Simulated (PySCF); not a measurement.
# Nitric acid (HNO₃): electronic excitations and core binding energies

Wanted: the electronic excitations and core binding energies of Nitric acid (HNO₃) (`O=[N+]([O-])O`), by calculation.

The runs use PySCF 2.14.0, with density-fitted response routines of our own; the level of theory stands in each step. All values are computed, except where a source is named. Atoms count from 0, in the outputs and in this text.

### Step 1. The molecule as given

5 atoms, charge 0, multiplicity 1; geometry from: GFN2-xTB.

Bonds of the start (Å): O0–N1 1.19, N1–O2 1.17, N1–O3 1.39, O3–H4 0.97.

### Step 2. Excited states and response: CAM-B3LYP/def2-SVPD

The job: settings as JSON, then the geometry in Å.

```
{"job": {"kind": "uv", "xc": "CAM-B3LYP", "basis": "def2-SVPD", "nstates": 8, "ntriplets": 3}, "charge": 0, "multiplicity": 1}
O     -0.391800     0.936591    -0.799570
N     -0.444350    -0.039437    -0.128933
O     -1.338909    -0.771288     0.080610
O      0.739121    -0.380304     0.517628
H      1.444560     0.257291     0.313080
```

Level: TDDFT CAM-B3LYP/def2-SVPD, vertical, gas phase, core orbitals frozen in the response.

Run with:

```console
> OMP_NUM_THREADS=1 python probes_run.py task.json out
```

This one command runs all jobs of the session in turn.

**Question.** This job is followed by: delta-SCF UKS SCAN, pcX-2 on the ionised atom, pcseg-1 elsewhere, spin-free X2C. What will the session give for the following? lowest singlet (CAM-B3LYP/def2-SVPD); brightest single state of those computed; lowest triplet; surface potential, 1st and 99th percentile; O1s binding energies, SCAN/pcX-2; N1s binding energies, SCAN/pcX-2.

The runs gave:

```
                                quantity                        value
    lowest singlet (CAM-B3LYP/def2-SVPD)  5.04 eV (246 nm), f = 0.000
brightest single state of those computed  state 3, 7.56 eV, f = 0.110
                          lowest triplet                      4.48 eV
   surface potential, 1st and 99th percentile           -0.86 V and 3.42 V
        O1s binding energies, SCAN/pcX-2      O3 541.13, O0 540.35 eV
        N1s binding energies, SCAN/pcX-2                 N1 414.62 eV
```

**Reading.** The first singlet state (HOMO→LUMO 0.98) lies at 5.04 eV and is dark; of the 8 states computed, the strongest absorption comes from state 3 at 7.56 eV (the last state computed is bright too, and its partners may lie past the list). The lowest triplet lies 0.56 eV below the lowest singlet (triplets in Tamm-Dancoff, singlets in full TDDFT). The dipole moment, 2.50 D, compares with 2.17 D measured. At CAM-B3LYP/def2-SVPD, counted by nearest atom on the grid, the HOMO lies on O0 54 %; O2 35 %, the LUMO on N1 40 %; O0, O2 about 26 % each. O3 (N–OH oxygen) binds its O1s electron 0.78 eV more tightly than O0 (oxygen bonded to N).

**Sources of the measured values.**

From NIST CCCBDB Release 22 (SRD 101), experimental dipoles, for the gas: dipole moment 2.17 D.

Timing: of two timed runs behind this (inputs of 5 atoms), the shorter took 5.6 s of wall time and the longer 6.1 s, on one thread (processor not recorded). Of these: TDDFT CAM-B3LYP/def2-SVPD, 6.1 s.
